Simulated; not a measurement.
BaF$_{2}$ (fluorite, space group No. 225) is relaxed with PBE (plane waves, PAW). What lattice parameters of the conventional cell result?

a = 6.246 Å.

Is it a metal or does it have a gap at this level?

A gap of 6.73 eV, indirect.

Measured, for comparison: gap (eV) 10.50 [temperature not stated; as given in Andrés Aguado, Andrés Ayuela, José M. López et al., Journal of the Physical Society of Japan (1999), arXiv:cond-mat/9901145] against 6.73 (no spin–orbit coupling). The calculation is for a static lattice.

Space group Fm-3m (fluorite). The PBE relaxation kept the symmetry of its start. Scalar-relativistic: spin–orbit coupling is off unless named, which matters more the heavier the elements.

Potentials: the later of the program's two PAW sets.
